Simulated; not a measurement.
# C₃H₉NO: one molecule under many settings

How do the results and run time of C₃H₉NO respond when the settings are drawn wide?

Program: an electronic-structure code, Gaussian basis. Level of theory: the settings change from run to run. These are calculated values, not measurements.

**1. The molecule**

The structure was relaxed beforehand with PBE0-D4 in a triple-zeta def2 set.

14 atoms, charge 0, spin multiplicity 1.

Atoms are counted from 1 here; the program's logs count them from 0.

Bond lengths: C1–C2 1.523 Å, C1–H6 1.093 Å, C1–H7 1.094 Å, C1–H8 1.093 Å, C2–N3 1.450 Å, C2–H9 1.096 Å, C2–H10 1.094 Å, N3–C4 1.438 Å, N3–H11 1.013 Å, C4–O5 1.401 Å, C4–H12 1.101 Å, C4–H13 1.098 Å, O5–H14 0.963 Å. Angles: C2–C1–H6 111.6°, C2–C1–H7 110.9°, C2–C1–H8 110.9°, H6–C1–H7 107.9°, H6–C1–H8 107.7°, H7–C1–H8 107.8°, C1–C2–N3 115.9°, C1–C2–H9 109.6°, C1–C2–H10 109.6°, N3–C2–H9 107.5°, N3–C2–H10 107.6°, H9–C2–H10 106.2°, C2–N3–C4 115.8°, C2–N3–H11 110.9°, C4–N3–H11 110.2°, N3–C4–O5 110.4°, N3–C4–H12 107.0°, N3–C4–H13 114.9° and more.

**2. B2PLYP/def2-mTZVPP**

This run has multiplicity 3, atoms shaken by 0.03 Å.

in.yaml

```yaml
crystal:
  periodic: [false, false, false]
  atoms:
    - {symbol: C, position_ang: [-1.724057, -0.112712, -0.607316]}
    - {symbol: C, position_ang: [-0.450262, -0.943486, -0.282460]}
    - {symbol: N, position_ang: [0.535884, -0.379239, 0.707726]}
    - {symbol: C, position_ang: [1.135325, 0.819266, 0.235707]}
    - {symbol: O, position_ang: [2.218696, 1.074882, 1.057113]}
    - {symbol: H, position_ang: [-1.373941, 0.836313, -1.103606]}
    - {symbol: H, position_ang: [-2.293721, 0.113212, 0.307545]}
    - {symbol: H, position_ang: [-2.333426, -0.589001, -1.283109]}
    - {symbol: H, position_ang: [0.168886, -1.161749, -1.185665]}
    - {symbol: H, position_ang: [-0.759435, -1.940421, 0.097443]}
    - {symbol: H, position_ang: [0.047390, -0.301037, 1.512553]}
    - {symbol: H, position_ang: [1.408721, 0.672445, -0.803249]}
    - {symbol: H, position_ang: [0.574007, 1.702926, 0.344844]}
    - {symbol: H, position_ang: [2.751229, 0.194423, 1.045845]}
basis:
  gaussian: {orbitals: def2-mTZVPP}
magnetization: {spin_polarized: true, initial_magnetization: 2}
hamiltonian: {xc: {name: B2PLYP}}
```

Command:

```bash
> dft run in.yaml --threads 4 --pin off --events-out ev --progress --plain --max-ram 10444MiB
```

The log of the run:

```text
Functional definition: B2PLYP
  name "B2PLYP"
  cite "Grimme, J. Chem. Phys. 124, 034108 (2006) doi:10.1063/1.2148954"
  cite "Becke, Phys. Rev. A 38, 3098 (1988) doi:10.1103/PhysRevA.38.3098"
  cite "Lee, Yang & Parr, Phys. Rev. B 37, 785 (1988) doi:10.1103/PhysRevB.37.785"
  parameter a = 0.53
  parameter c = 0.27
  exchange = (1 - a)*b88_x + a*exact_x
  correlation = (1 - c)*lyp_c + c*(mp2_os + mp2_ss)
1390 factors; integrals over basis functions are off by at most 1.4e-3 eV
mean field evaluation 1: about -6767.5810 eV, gradient 3.8e1 eV
mean field evaluation 2: about -6767.6320 eV, gradient 3.8e1 eV
mean field evaluation 4: about -6774.1717 eV, gradient 5.2e0 eV
mean field evaluation 8: about -6774.5328 eV, gradient 8.1e-1 eV
mean field evaluation 16: about -6774.6457 eV, gradient 1.4e-1 eV
mean field evaluation 32: about -6774.6474 eV, gradient 6.1e-5 eV
mean field -6774.64742266 eV, -248.9637007620 hartree, gradient 7.1e-6 eV, S^2 2.007222; 2 other end points of the search recorded, 0 dependent functions left out
5 core orbitals not correlated: weight in the atoms' cores, before any rotation towards them, 1.000 or more for the frozen orbitals, at most 0.000 for the correlated occupied ones
reference -6774.64758661 eV, -248.9637067870 hartree; 17, 15 occupied and 128, 130 virtual orbitals, 1390 factors
second order -28.16291278 eV of doubles, -0.00000000 eV of singles
Total energy: -6782.25157306 eV, -249.2431481349 hartree
```

Run time: 5.5 s. Hardware: 4 threads of Arm Neoverse V2, shared host; peak memory 0.45 GiB.

⟨S²⟩ 2.007.

**3. r2SCAN0/def2-TZVPD**

Options: a point charge of 2.00 e beside it, D3(BJ) dispersion.

in.yaml

```yaml
crystal:
  periodic: [false, false, false]
  atoms:
    - {symbol: C, position_ang: [-1.659809, -0.113861, -0.622257]}
    - {symbol: C, position_ang: [-0.438879, -0.962340, -0.291843]}
    - {symbol: N, position_ang: [0.489935, -0.391654, 0.664477]}
    - {symbol: C, position_ang: [1.150639, 0.817171, 0.251335]}
    - {symbol: O, position_ang: [2.284086, 1.050203, 1.041533]}
    - {symbol: H, position_ang: [-1.376420, 0.837817, -1.078380]}
    - {symbol: H, position_ang: [-2.238312, 0.105612, 0.279890]}
    - {symbol: H, position_ang: [-2.318134, -0.634746, -1.322510]}
    - {symbol: H, position_ang: [0.120922, -1.173273, -1.209725]}
    - {symbol: H, position_ang: [-0.761477, -1.932184, 0.098423]}
    - {symbol: H, position_ang: [0.045521, -0.257626, 1.565234]}
    - {symbol: H, position_ang: [1.409070, 0.694597, -0.811901]}
    - {symbol: H, position_ang: [0.546341, 1.729585, 0.346127]}
    - {symbol: H, position_ang: [2.733518, 0.201600, 1.118397]}
basis:
  gaussian: {orbitals: def2-TZVPD, point_charges: [{charge: 2.00, position_ang: [7.540, -0.601, 0.541]}]}
hamiltonian: {xc: {name: r2SCAN0}, dispersion: d3bj}
output: {forces: true}
```

Launched as before.

The log of the run, cut to the lines that bear on the results:

```text
Warning: the engine holds no damping parameters fitted to this dispersion correction and functional, so the run takes those fitted to r2scan0 beside the three-body term, which d3bj leaves out (hamiltonian.dispersion, under Limitations)
Functional definition: r2SCAN0
  name "r2SCAN0"
  cite "Bursch, Neugebauer, Ehlert & Grimme, J. Chem. Phys. 156, 134105 (2022) doi:10.1063/5.0086040"
  cite "Furness, Kaplan, Ning, Perdew & Sun, J. Phys. Chem. Lett. 11, 8208 (2020) doi:10.1021/acs.jpclett.0c02405"
  cite "Furness, Kaplan, Ning, Perdew & Sun, J. Phys. Chem. Lett. 11, 9248 (2020) doi:10.1021/acs.jpclett.0c03077"
  parent r2scan
[...]
1344 factors; their error is unknown
[...]
mean field -6792.87110793 eV, -249.6334088431 hartree, gradient 5.0e-5 eV, S^2 0.000000; 0 other end points of the search recorded, 0 dependent functions left out
[...]
reference -6792.87112248 eV, -249.6334093779 hartree; 21, 21 occupied and 248, 248 virtual orbitals, 1344 factors
[...]
Atom 3 at     1.150639     0.817171     0.251335 Å, force    -0.725060    -0.073305    -0.358225 eV/Å
Atom 4 at     2.284086     1.050203     1.041533 Å, force     0.774818    -0.140609     0.080231 eV/Å
Atom 5 at    -1.376420     0.837817    -1.078380 Å, force    -0.046991    -0.131614     0.050139 eV/Å
Atom 6 at    -2.238312     0.105612     0.279890 Å, force     0.089284    -0.044069    -0.144482 eV/Å
Atom 7 at    -2.318134    -0.634746    -1.322510 Å, force     0.141009     0.080178     0.136290 eV/Å
Atom 8 at     0.120922    -1.173273    -1.209725 Å, force    -0.063032     0.026333     0.116105 eV/Å
Atom 9 at    -0.761477    -1.932184     0.098423 Å, force     0.072922     0.176607    -0.042331 eV/Å
Atom 10 at     0.045521    -0.257626     1.565234 Å, force     0.022858     0.003328    -0.164446 eV/Å
Atom 11 at     1.409070     0.694597    -0.811901 Å, force    -0.032109     0.045011     0.191501 eV/Å
Atom 12 at     0.546341     1.729585     0.346127 Å, force     0.164100    -0.166175     0.022252 eV/Å
Atom 13 at     2.733518     0.201600     1.118397 Å, force    -0.452021     0.072218     0.072851 eV/Å
Dipole moment:    -0.663399    -0.201233    -0.190215 e Å
```

Wall time 7 s (4 threads of Arm Neoverse V2, shared host); peak memory 0.79 GiB.

Largest force 0.812 eV/Å, dipole 3.45 D.

**4. B2GP-PLYP/6-31G***

Set apart from the defaults: charge +1, multiplicity 2, coordinates scaled by 1.05, a grid of angular degree 23, finite nuclei.

in.yaml

```yaml
crystal:
  periodic: [false, false, false]
  atoms:
    - {symbol: C, position_ang: [-1.742799, -0.119554, -0.653370]}
    - {symbol: C, position_ang: [-0.460823, -1.010457, -0.306435]}
    - {symbol: N, position_ang: [0.514431, -0.411237, 0.697701]}
    - {symbol: C, position_ang: [1.208171, 0.858030, 0.263902]}
    - {symbol: O, position_ang: [2.398290, 1.102713, 1.093610]}
    - {symbol: H, position_ang: [-1.445241, 0.879707, -1.132299]}
    - {symbol: H, position_ang: [-2.350227, 0.110893, 0.293885]}
    - {symbol: H, position_ang: [-2.434041, -0.666483, -1.388636]}
    - {symbol: H, position_ang: [0.126969, -1.231936, -1.270211]}
    - {symbol: H, position_ang: [-0.799551, -2.028793, 0.103344]}
    - {symbol: H, position_ang: [0.047797, -0.270507, 1.643496]}
    - {symbol: H, position_ang: [1.479524, 0.729327, -0.852496]}
    - {symbol: H, position_ang: [0.573658, 1.816064, 0.363433]}
    - {symbol: H, position_ang: [2.870194, 0.211680, 1.174317]}
basis:
  gaussian: {orbitals: "6-31G*", final_grid: {core_spheres: 8, valence_spheres: 7, degree: 23}, nuclear_model: gaussian}
total_charge: 1
magnetization: {spin_polarized: true, initial_magnetization: 1}
hamiltonian: {xc: {name: B2GP-PLYP}}
output: {forces: true}
```

The command is unchanged.

The log of the run, cut to the lines that bear on the results:

```text
Functional definition: B2GP-PLYP
  name "B2GP-PLYP"
  cite "Karton, Tarnopolsky, Lamère, Schatz & Martin, J. Phys. Chem. A 112, 12868 (2008) doi:10.1021/jp801805p"
  cite "Becke, Phys. Rev. A 38, 3098 (1988) doi:10.1103/PhysRevA.38.3098"
  cite "Lee, Yang & Parr, Phys. Rev. B 37, 785 (1988) doi:10.1103/PhysRevB.37.785"
[...]
988 factors; integrals over basis functions are off by at most 6.2e-4 eV
[...]
mean field -6767.09370951 eV, -248.6861069235 hartree, gradient 2.4e-6 eV, S^2 0.759178; 0 other end points of the search recorded, 0 dependent functions left out
5 core orbitals not correlated: weight in the atoms' cores, before any rotation towards them, 1.000 or more for the frozen orbitals, at most 0.000 for the correlated occupied ones
reference -6767.09378576 eV, -248.6861097258 hartree; 16, 15 occupied and 72, 73 virtual orbitals, 988 factors
[...]
Atom 4 at     2.398290     1.102713     1.093610 Å, force    -1.668745    -2.220038    -0.918418 eV/Å
Atom 5 at    -1.445241     0.879707    -1.132299 Å, force    -0.339080    -1.561015     0.696836 eV/Å
Atom 6 at    -2.350227     0.110893     0.293885 Å, force     0.921840    -0.418772    -1.415693 eV/Å
Atom 7 at    -2.434041    -0.666483    -1.388636 Å, force     1.371878     0.466983     1.156933 eV/Å
Atom 8 at     0.126969    -1.231936    -1.270211 Å, force    -0.792020     0.527221     1.542153 eV/Å
Atom 9 at    -0.799551    -2.028793     0.103344 Å, force     0.497571     1.638938    -0.391280 eV/Å
Atom 10 at     0.047797    -0.270507     1.643496 Å, force     1.279394    -0.848048    -0.727882 eV/Å
Atom 11 at     1.479524     0.729327    -0.852496 Å, force    -0.404820     0.085967     1.814737 eV/Å
Atom 12 at     0.573658     1.816064     0.363433 Å, force     0.442552    -1.825708     0.172997 eV/Å
Atom 13 at     2.870194     0.211680     1.174317 Å, force    -0.465757     1.677071    -0.266816 eV/Å
Dipole moment:    -0.406600    -0.484066    -0.045702 e Å
```

Wall time 3.2 s (4 threads of Arm Neoverse V2, shared host); peak memory 0.3 GiB.

Largest force 4.925 eV/Å, ⟨S²⟩ 0.759.

**5. LC-wPBE/aug-pcseg-2**

Options: density fitting with def2-universal-jkfit, a grid of angular degree 47, a point charge of 2.00 e beside it.

in.yaml

```yaml
crystal:
  periodic: [false, false, false]
  atoms:
    - {symbol: C, position_ang: [-1.659809, -0.113861, -0.622257]}
    - {symbol: C, position_ang: [-0.438879, -0.962340, -0.291843]}
    - {symbol: N, position_ang: [0.489935, -0.391654, 0.664477]}
    - {symbol: C, position_ang: [1.150639, 0.817171, 0.251335]}
    - {symbol: O, position_ang: [2.284086, 1.050203, 1.041533]}
    - {symbol: H, position_ang: [-1.376420, 0.837817, -1.078380]}
    - {symbol: H, position_ang: [-2.238312, 0.105612, 0.279890]}
    - {symbol: H, position_ang: [-2.318134, -0.634746, -1.322510]}
    - {symbol: H, position_ang: [0.120922, -1.173273, -1.209725]}
    - {symbol: H, position_ang: [-0.761477, -1.932184, 0.098423]}
    - {symbol: H, position_ang: [0.045521, -0.257626, 1.565234]}
    - {symbol: H, position_ang: [1.409070, 0.694597, -0.811901]}
    - {symbol: H, position_ang: [0.546341, 1.729585, 0.346127]}
    - {symbol: H, position_ang: [2.733518, 0.201600, 1.118397]}
basis:
  gaussian: {orbitals: aug-pcseg-2, fitting: {mean_field: def2-universal-jkfit}, final_grid: {core_spheres: 20, valence_spheres: 16, degree: 47}, point_charges: [{charge: 2.00, position_ang: [7.397, -0.406, -0.577]}]}
hamiltonian: {xc: {name: LC-wPBE}}
```

Same command.

The log of the run, cut to the lines that bear on the results:

```text
Functional definition: LC-wPBE
  name "LC-wPBE"
  cite "Vydrov & Scuseria, J. Chem. Phys. 125, 234109 (2006) doi:10.1063/1.2409292"
  cite "Heyd & Scuseria, J. Chem. Phys. 120, 7274 (2004) doi:10.1063/1.1668634"
  cite "Ernzerhof & Perdew, J. Chem. Phys. 109, 3313 (1998) doi:10.1063/1.476928"
  cite "Perdew, Burke & Ernzerhof, Phys. Rev. Lett. 77, 3865 (1996) doi:10.1103/PhysRevLett.77.3865"
  parent pbe
[...]
541 factors; integrals over basis functions are off by at most 1.0e0 eV
541 factors; integrals over basis functions are off by at most 4.8e-3 eV
[...]
mean field -6793.82260438 eV, -249.6683756925 hartree, gradient 5.7e-5 eV, S^2 0.000000; 0 other end points of the search recorded, 0 dependent functions left out
reference -6793.82260439 eV, -249.6683756929 hartree; 21, 21 occupied and 416, 416 virtual orbitals, 541 factors
Total energy: -6793.82260439 eV, -249.6683756929 hartree
```

Wall time 11 s (4 threads of Arm Neoverse V2, shared host); peak memory 1.4 GiB.

**6. r2SCANh/aug-pcseg-2**

Options: atoms shaken by 0.15 Å, D3(BJ) dispersion.

in.yaml

```yaml
crystal:
  periodic: [false, false, false]
  atoms:
    - {symbol: C, position_ang: [-1.761463, 0.041128, -0.865793]}
    - {symbol: C, position_ang: [-0.471123, -0.913725, -0.120129]}
    - {symbol: N, position_ang: [0.503489, -0.289533, 0.472044]}
    - {symbol: C, position_ang: [1.261427, 1.143454, 0.209718]}
    - {symbol: O, position_ang: [2.255556, 0.881058, 1.336315]}
    - {symbol: H, position_ang: [-1.631114, 1.026452, -1.407139]}
    - {symbol: H, position_ang: [-2.435717, 0.162403, -0.113167]}
    - {symbol: H, position_ang: [-2.157560, -0.682371, -1.269456]}
    - {symbol: H, position_ang: [0.370590, -0.811841, -1.035116]}
    - {symbol: H, position_ang: [-0.825463, -1.827020, 0.033551]}
    - {symbol: H, position_ang: [0.091366, -0.117087, 1.426561]}
    - {symbol: H, position_ang: [1.470068, 0.834272, -0.908144]}
    - {symbol: H, position_ang: [0.534751, 1.767820, 0.347082]}
    - {symbol: H, position_ang: [2.579637, 0.268425, 1.002377]}
basis:
  gaussian: {orbitals: aug-pcseg-2}
hamiltonian: {xc: {name: r2SCANh}, dispersion: d3bj}
```

Same command.

The log of the run, cut to the lines that bear on the results:

```text
Warning: the engine holds no damping parameters fitted to this dispersion correction and functional, so the run takes those fitted to r2scanh beside the three-body term, which d3bj leaves out (hamiltonian.dispersion, under Limitations)
Functional definition: r2SCANh
  name "r2SCANh"
  cite "Bursch, Neugebauer, Ehlert & Grimme, J. Chem. Phys. 156, 134105 (2022) doi:10.1063/5.0086040"
  cite "Furness, Kaplan, Ning, Perdew & Sun, J. Phys. Chem. Lett. 11, 8208 (2020) doi:10.1021/acs.jpclett.0c02405"
  cite "Furness, Kaplan, Ning, Perdew & Sun, J. Phys. Chem. Lett. 11, 9248 (2020) doi:10.1021/acs.jpclett.0c03077"
  parent r2scan
[...]
1544 factors; their error is unknown
[...]
mean field -6785.00641978 eV, -249.3443868844 hartree, gradient 6.0e-5 eV, S^2 0.000000; 0 other end points of the search recorded, 0 dependent functions left out
reference -6785.00644468 eV, -249.3443877995 hartree; 21, 21 occupied and 416, 416 virtual orbitals, 1544 factors
Total energy: -6785.07899020 eV, -249.3470537981 hartree
```

Wall time 12 s (4 threads of Arm Neoverse V2, shared host); peak memory 1.2 GiB.

(Continued in part 2 of 2.)
